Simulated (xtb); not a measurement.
xtb input (GFN1-xTB):

```bash
xtb mol.xyz --gfn 1 --sp --chrg 0 --uhf 1
```
mol.xyz:
```
10

N     -0.01032444    -0.06137292     1.37552030
C      0.01111261    -0.05076901    -1.42111101
C     -0.00948800     1.07811280     0.68708221
C     -0.00060027    -1.22012757     0.69870174
C      0.00986232    -1.19836935    -0.67466053
C      0.00091708     1.14604722    -0.70227612
H      0.01945816    -0.05794193    -2.50410661
H     -0.01757351     1.98825720     1.27697845
H     -0.00150087    -2.13337060     1.28042934
H      0.00106483     2.10330131    -1.20836099
```

Output:

```
-----------------------------------------------------------
     |                   =====================                   |
     |                           x T B                           |
     |                   =====================                   |
     |                         S. Grimme                         |
     |          Mulliken Center for Theoretical Chemistry        |
     |                    University of Bonn                     |
      -----------------------------------------------------------

   xtb is free software: you can redistribute it and/or modify it under
   the terms of the GNU Lesser General Public License as published by
   the Free Software Foundation, either version 3 of the License, or
   (at your option) any later version.

   xtb is distributed in the hope that it will be useful,
   but WITHOUT ANY WARRANTY; without even the implied warranty of
   MERCHANTABILITY or FITNESS FOR A PARTICULAR PURPOSE.  See the
   GNU Lesser General Public License for more details.

   Cite this work as:
   * C. Bannwarth, E. Caldeweyher, S. Ehlert, A. Hansen, P. Pracht,
     J. Seibert, S. Spicher, S. Grimme, WIREs Comput. Mol. Sci., 2020, 11,
     e01493. DOI: 10.1002/wcms.1493

   for GFN2-xTB:
   * C. Bannwarth, S. Ehlert and S. Grimme., J. Chem. Theory Comput., 2019,
     15, 1652-1671. DOI: 10.1021/acs.jctc.8b01176
   for GFN1-xTB:
   * S. Grimme, C. Bannwarth, P. Shushkov, J. Chem. Theory Comput., 2017,
     13, 1989-2009. DOI: 10.1021/acs.jctc.7b00118
   for GFN0-xTB:
   * P. Pracht, E. Caldeweyher, S. Ehlert, S. Grimme, ChemRxiv, 2019, preprint.
     DOI: 10.26434/chemrxiv.8326202.v1
   for GFN-FF:
   * S. Spicher and S. Grimme, Angew. Chem. Int. Ed., 2020, 59, 15665-15673.
     DOI: 10.1002/anie.202004239

   for ALPB and GBSA implicit solvation:
   * S. Ehlert, M. Stahn, S. Spicher, S. Grimme, J. Chem. Theory Comput.,
     2021, 17, 4250-4261. DOI: 10.1021/acs.jctc.1c00471

   for ddCOSMO and CPCM-X implicit solvation:
   * M. Stahn, S. Ehlert, S. Grimme, J. Phys. Chem. A,
     2023, XX, XXXX-XXXX. DOI: 10.1021/acs.jpca.3c04382

   for DFT-D4:
   * E. Caldeweyher, C. Bannwarth and S. Grimme, J. Chem. Phys., 2017,
     147, 034112. DOI: 10.1063/1.4993215
   * E. Caldeweyher, S. Ehlert, A. Hansen, H. Neugebauer, S. Spicher,
     C. Bannwarth and S. Grimme, J. Chem. Phys., 2019, 150, 154122.
     DOI: 10.1063/1.5090222
   * E. Caldeweyher, J.-M. Mewes, S. Ehlert and S. Grimme, Phys. Chem. Chem. Phys.
     2020, 22, 8499-8512. DOI: 10.1039/D0CP00502A

   for sTDA-xTB:
   * S. Grimme and C. Bannwarth, J. Chem. Phys., 2016, 145, 054103.
     DOI: 10.1063/1.4959605

   in the mass-spec context:
   * V. Asgeirsson, C. Bauer and S. Grimme, Chem. Sci., 2017, 8, 4879.
[...]
 printout                       ...        0 min,  0.000 sec (  3.012%)

         :::::::::::::::::::::::::::::::::::::::::::::::::::::
         ::                     SUMMARY                     ::
         :::::::::::::::::::::::::::::::::::::::::::::::::::::
         :: total energy             -15.787913113270 Eh    ::
         :: gradient norm              0.015366518397 Eh/a0 ::
         :: HOMO-LUMO gap              2.184842611611 eV    ::
         ::.................................................::
         :: SCC energy               -16.037385014578 Eh    ::
         :: -> electrostatic           0.013396234040 Eh    ::
         :: repulsion energy           0.253257086225 Eh    ::
         :: dispersion energy         -0.003785184917 Eh    ::
         :: halogen bond corr.         0.000000000000 Eh    ::
         :: add. restraining           0.000000000000 Eh    ::
         :: total charge              -0.000000000000 e     ::
         :::::::::::::::::::::::::::::::::::::::::::::::::::::

           -------------------------------------------------
          |                Property Printout                |
           -------------------------------------------------

    * Orbital Energies and Occupations

         #    Occupation            Energy/Eh            Energy/eV
      -------------------------------------------------------------
         1        2.0000           -0.7633258             -20.7712
       ...           ...                  ...                  ...
         3        2.0000           -0.6498126             -17.6823
         4        2.0000           -0.6257334             -17.0271
         5        2.0000           -0.6168589             -16.7856
         6        2.0000           -0.5816887             -15.8286
         7        2.0000           -0.5519702             -15.0199
         8        2.0000           -0.5415938             -14.7375
         9        2.0000           -0.5272442             -14.3470
        10        2.0000           -0.5177343             -14.0883
        11        2.0000           -0.5023209             -13.6688
        12        2.0000           -0.4592358             -12.4964
        13        2.0000           -0.4435135             -12.0686
        14        2.0000           -0.4314519             -11.7404
        15        1.0000           -0.3650032              -9.9322 (HOMO)
        16                         -0.2847117              -7.7474 (LUMO)
Note: The following floating-point exceptions are signalling: IEEE_DENORMAL
normal termination of xtb
        17                         -0.2630145              -7.1570
        18                         -0.1462478              -3.9796
        19                         -0.1110493              -3.0218
        20                         -0.1028014              -2.7974
        21                         -0.0943299              -2.5668
        22                         -0.0825314              -2.2458
        23                          0.2053644               5.5882
        24                          0.2117353               5.7616
        25                          0.2330260               6.3410
        26                          0.2776522               7.5553
       ...                                ...                  ...
        32                          0.6316764              17.1888
      -------------------------------------------------------------
                  HL-Gap            0.0802915 Eh            2.1848 eV
             Fermi-level           -0.3615425 Eh           -9.8381 eV

  Mulliken/CM5 charges         n(s)   n(p)   n(d)
     1N    -0.29512 -0.48750   1.555  3.740  0.000
     2C     0.01328 -0.03695   1.063  2.924  0.000
     3C     0.13425  0.15847   1.024  2.842  0.000
     4C     0.15272  0.17810   1.033  2.815  0.000
     5C    -0.09701 -0.09777   1.219  2.878  0.000
     6C    -0.04176 -0.09184   1.071  2.971  0.000
     7H     0.03785  0.09367   0.962  0.000  0.000
     8H     0.03315  0.09942   0.967  0.000  0.000
     9H     0.02620  0.09178   0.974  0.000  0.000
    10H     0.03644  0.09261   0.964  0.000  0.000

Wiberg/Mayer (AO) data.
largest (>0.10) Wiberg bond orders for each atom

 ---------------------------------------------------------------------------
     #   Z sym  total        # sym  WBO       # sym  WBO       # sym  WBO
 ---------------------------------------------------------------------------
     1   7 N    3.116 --     3 C    1.425     4 C    1.361     5 C    0.145
                             2 C    0.119
     2   6 C    3.992 --     5 C    1.494     6 C    1.387     7 H    0.962
                             1 N    0.119
     3   6 C    3.972 --     6 C    1.439     1 N    1.425     8 H    0.964
                             5 C    0.111
     4   6 C    3.963 --     5 C    1.476     1 N    1.361     9 H    0.970
                             6 C    0.118
     5   6 C    3.338 --     2 C    1.494     4 C    1.476     1 N    0.145
                             3 C    0.111
     6   6 C    3.990 --     3 C    1.439     2 C    1.387    10 H    0.971
                             4 C    0.118
     7   1 H    1.010 --     2 C    0.962
     8   1 H    1.012 --     3 C    0.964
     9   1 H    1.023 --     4 C    0.970
    10   1 H    1.002 --     6 C    0.971
 ---------------------------------------------------------------------------

Topologies differ in total number of bonds
Writing topology from bond orders to xtbtopo.mol

 dipole moment from electron density (au)
     X       Y       Z
   0.0025   0.4977  -0.5807  total (Debye):    1.944

           -------------------------------------------------
          | TOTAL ENERGY              -15.787913113270 Eh   |
          | GRADIENT NORM               0.015366518397 Eh/α |
          | HOMO-LUMO GAP               2.184842611611 eV   |
           -------------------------------------------------

------------------------------------------------------------------------
------------------------------------------------------------------------
 total:
 SCF:
```
